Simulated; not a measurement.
# NaSiH₂ radical (SMILES [Na][SiH2]): one structure at several levels

The atoms stand at a structure displaced at random from a GFN2-xTB minimum. How far do the functionals agree with CCSD(T) there?

Program: an electronic-structure code, Gaussian basis. Level of theory: single points in def2-TZVPP. These are calculated values, not measurements.

Cores are frozen in the correlated methods. The outer core shell of Li, Na, Mg and K is correlated. Orbitals are unrestricted. B3LYP uses VWN-RPA correlation.

## 1. Where the work starts

SMILES `[Na][SiH2]`, 4 atoms, charge 0, spin multiplicity 2.

Atoms are counted from 1 here; the program's logs count them from 0.

Bond lengths: Na1–Si2 2.747 Å, Si2–H3 1.452 Å, Si2–H4 1.471 Å. Angles: Na1–Si2–H3 123.7°, Na1–Si2–H4 122.2°, H3–Si2–H4 98.5°.

As a file:

```xyz
4

Na   -2.2973    0.8004   -0.3565
Si    0.3425    0.0609   -0.1865
H     0.8098   -1.3034   -0.3545
H     1.1916    0.4425    0.9527
```

## 2. CCSD(T)/def2-TZVPP

Contents of run/in.yaml:

```yaml
crystal:
  periodic: [false, false, false]
  atoms:
    - {symbol: Na, position_ang: [-2.297300, 0.800400, -0.356500]}
    - {symbol: Si, position_ang: [0.342500, 0.060900, -0.186500]}
    - {symbol: H, position_ang: [0.809800, -1.303400, -0.354500]}
    - {symbol: H, position_ang: [1.191600, 0.442500, 0.952700]}
basis:
  gaussian: {orbitals: def2-TZVPP}
magnetization: {spin_polarized: true, initial_magnetization: 1}
correlation: {method: ccsd_t}
scf: {omitted_lower_state_checks: [cluster_reference]}
output: {forces: true}
```

No record of the launch command was kept for these runs.

Log (excerpt; [...] marks lines left out):

```text
Functional definition: HF
  name "HF"
  cite "Fock, Z. Phys. 61, 126 (1930) doi:10.1007/BF01340294"
  parent pbe
[...]
680 factors; integrals over basis functions are off by at most 8.5e-4 eV
[...]
mean field -12297.15956862 eV, -451.9122788328 hartree, gradient 1.3e-6 eV, S^2 0.776472; 0 other end points of the search recorded, 0 dependent functions left out
6 core orbitals not correlated: weight in the atoms' cores, before any rotation towards them, 1.000 or more for the frozen orbitals, at most 0.000 for the correlated occupied ones
reference -12297.15956862 eV, -451.9122788328 hartree; 8, 7 occupied and 88, 89 virtual orbitals, 680 factors
second order -7.75496042 eV of doubles, -0.00000000 eV of singles
cycle   1  -8.33136153 eV  change   -5.8e-1 eV  update   6.6e-2
[...]
cycle  16  -8.58266911 eV  change    1.9e-7 eV  update   6.7e-7
perturbative correction -0.20097386 eV, -0.0073856531 hartree
[...]
Total energy: -12305.94321159 eV, -452.2350717580 hartree
Atom 0 at    -2.297300     0.800400    -0.356500 Å, force     0.137799    -0.031208    -0.006424 eV/Å
Atom 1 at     0.342500     0.060900    -0.186500 Å, force    -0.722211     0.690903    -0.237216 eV/Å
Atom 2 at     0.809800    -1.303400    -0.354500 Å, force     0.254676    -0.937762    -0.224183 eV/Å
Atom 3 at     1.191600     0.442500     0.952700 Å, force     0.329737     0.278067     0.467823 eV/Å
Dipole moment:    -1.621519     0.496517    -0.168757 e Å
Checks for a lower state left out: cluster_reference
```

Wall time 22 s (4 threads, shared host); peak memory 1.1 GiB.

## 3. PBE0-D4/def2-TZVPP

Changes to run/in.yaml since step 2:

```diff
@@ -10,4 +10,3 @@
 magnetization: {spin_polarized: true, initial_magnetization: 1}
-correlation: {method: ccsd_t}
-scf: {omitted_lower_state_checks: [cluster_reference]}
-output: {forces: true}
+hamiltonian: {xc: pbe0, dispersion: d4}
+output: {forces: true, orbitals: {seedname: orbitals}}
```

Log (excerpt; [...] marks lines left out):

```text
Functional definition: PBE0
  name "PBE0"
  cite "Adamo & Barone, J. Chem. Phys. 110, 6158 (1999) doi:10.1063/1.478522"
  cite "Perdew, Burke & Ernzerhof, Phys. Rev. Lett. 77, 3865 (1996) doi:10.1103/PhysRevLett.77.3865"
[... 1 set-up line as earlier in the session ...]
[...]
695 factors; their error is unknown
[...]
mean field -12318.96756108 eV, -452.7137077736 hartree, gradient 3.2e-5 eV, S^2 0.758344; 0 other end points of the search recorded, 0 dependent functions left out
[...]
reference -12318.96759897 eV, -452.7137091659 hartree; 14, 13 occupied and 88, 89 virtual orbitals, 695 factors
Total energy: -12319.01666395 eV, -452.7155122707 hartree
Atom 0 at    -2.297300     0.800400    -0.356500 Å, force     0.136499    -0.036604     0.001059 eV/Å
Atom 1 at     0.342500     0.060900    -0.186500 Å, force    -0.755695     0.747105    -0.300087 eV/Å
Atom 2 at     0.809800    -1.303400    -0.354500 Å, force     0.265935    -0.994215    -0.218550 eV/Å
Atom 3 at     1.191600     0.442500     0.952700 Å, force     0.353261     0.283714     0.517578 eV/Å
Dipole moment:    -1.500703     0.467939    -0.167142 e Å
```

It took 1.1 s on 4 threads, shared host; peak memory 0.19 GiB.

## 4. wB97M-V/def2-TZVPP

Changes to run/in.yaml since step 3:

```diff
@@ -10,3 +10,3 @@
 magnetization: {spin_polarized: true, initial_magnetization: 1}
-hamiltonian: {xc: pbe0, dispersion: d4}
-output: {forces: true, orbitals: {seedname: orbitals}}
+hamiltonian: {xc: {name: wB97M-V}}
+output: {forces: true}
```

The log in run was not kept; the run's report gives a total energy of -12323.788462 eV.

Wall time 4.2 s (4 threads, shared host); peak memory 0.35 GiB.

## 5. r2SCAN-D4/def2-TZVPP

Changes to run/in.yaml since step 4:

```diff
@@ -10,3 +10,3 @@
 magnetization: {spin_polarized: true, initial_magnetization: 1}
-hamiltonian: {xc: {name: wB97M-V}}
+hamiltonian: {xc: r2scan, dispersion: d4}
 output: {forces: true}
```

The log in run was not kept; the run's report gives a total energy of -12323.540240 eV.

It took 2.2 s on 4 threads, shared host; peak memory 0.21 GiB.

## 6. PBE-D4/def2-TZVPP

Changes to run/in.yaml since step 5:

```diff
@@ -10,3 +10,3 @@
 magnetization: {spin_polarized: true, initial_magnetization: 1}
-hamiltonian: {xc: r2scan, dispersion: d4}
+hamiltonian: {xc: pbe, dispersion: d4}
 output: {forces: true}
```

The log in run was not kept; the run's report gives a total energy of -12317.837629 eV.

Run time: 1 s. Hardware: 4 threads, shared host; peak memory 0.17 GiB.

## 7. SPW92/def2-TZVPP

Changes to run/in.yaml since step 6:

```diff
@@ -10,3 +10,3 @@
 magnetization: {spin_polarized: true, initial_magnetization: 1}
-hamiltonian: {xc: pbe, dispersion: d4}
+hamiltonian: {xc: lda}
 output: {forces: true}
```

The log in run was not kept; the run's report gives a total energy of -12269.823504 eV.

Run time: 0.5 s. Hardware: 4 threads, shared host; peak memory 0.13 GiB.

## 8. B3LYP-D4/def2-TZVPP

Changes to run/in.yaml since step 7:

```diff
@@ -10,3 +10,3 @@
 magnetization: {spin_polarized: true, initial_magnetization: 1}
-hamiltonian: {xc: lda}
+hamiltonian: {xc: {name: B3LYP}, dispersion: d4}
 output: {forces: true}
```

The log in run was not kept; the run's report gives a total energy of -12326.245936 eV.

It took 1.2 s on 4 threads, shared host; peak memory 0.19 GiB.

## 9. The levels compared

| method | RMS force component (eV/Å) | RMS error against CCSD(T) (eV/Å) | angle to CCSD(T) forces (°) | dipole (D) |
| --- | --- | --- | --- | --- |
| CCSD(T) | 0.454 | reference | reference | 8.19 |
| PBE0-D4 | 0.485 | 0.035 | 2.1 | 7.59 |
| wB97M-V | 0.415 | 0.046 | 3.1 | 7.88 |
| r2SCAN-D4 | 0.473 | 0.026 | 2.3 | 7.85 |
| PBE-D4 | 0.555 | 0.112 | 5.7 | 6.94 |
| SPW92 | 0.570 | 0.128 | 6.3 | 6.85 |
| B3LYP-D4 | 0.440 | 0.039 | 4.7 | 7.15 |

Energy less the free neutral atoms in their ground states at the same level (atoms from separate runs):

Differences are taken before rounding.

| method | rung | energy less atoms (eV) | from CCSD(T) (eV) |
| --- | --- | --- | --- |
| SPW92 | LDA | -8.743 | -0.992 |
| PBE-D4 | GGA | -7.881 | -0.130 |
| r2SCAN-D4 | meta-GGA | -8.061 | -0.310 |
| PBE0-D4 | hybrid | -7.852 | -0.102 |
| B3LYP-D4 | hybrid | -7.988 | -0.237 |
| wB97M-V | range-separated hybrid | -7.973 | -0.223 |
| Hartree-Fock | wavefunction | -5.713 | +2.037 |
| MP2 | wavefunction | -7.489 | +0.262 |
| CCSD | wavefunction | -7.676 | +0.075 |
| CCSD(T) | wavefunction | -7.751 | 0 |

What each level took, beside its miss in the forces (shared host):

| method | time | RMS force error (eV/Å) |
| --- | --- | --- |
| CCSD(T) | 22 s | 0 |
| PBE0-D4 | 1.1 s | 0.035 |
| wB97M-V | 4.2 s | 0.046 |
| r2SCAN-D4 | 2.2 s | 0.026 |
| PBE-D4 | 1 s | 0.112 |
| SPW92 | 0.5 s | 0.128 |
| B3LYP-D4 | 1.2 s | 0.039 |

## 10. Summary of results

```
                                  quantity                                                                                          value
energy less free atoms, CCSD(T)/def2-TZVPP                                                                                      -7.751 eV
                       RMS force component                                                           0.415 to 0.570 eV/Å over the methods
                           RMS force error  PBE0-D4 0.035, wB97M-V 0.046, r2SCAN-D4 0.026, PBE-D4 0.112, SPW92 0.128, B3LYP-D4 0.039 eV/Å
                    HOMO and LUMO, PBE0-D4                                                                             -4.18 and -1.67 eV
                             T1 diagnostic                                                                                          0.014
```

Against CCSD(T) the functionals' energies less atoms differ by -0.992 to -0.102 eV, PBE-D4 by -0.130 eV. A larger basis would deepen the CCSD(T) value, while the functionals are nearly converged already, so the order here is not reliable. The forces of r2SCAN-D4 come nearest to CCSD(T), those of SPW92 are farthest. Frozen-core CCSD(T) forces in triple zeta carry basis errors of their own, and this is one geometry, so small gaps rank nothing.
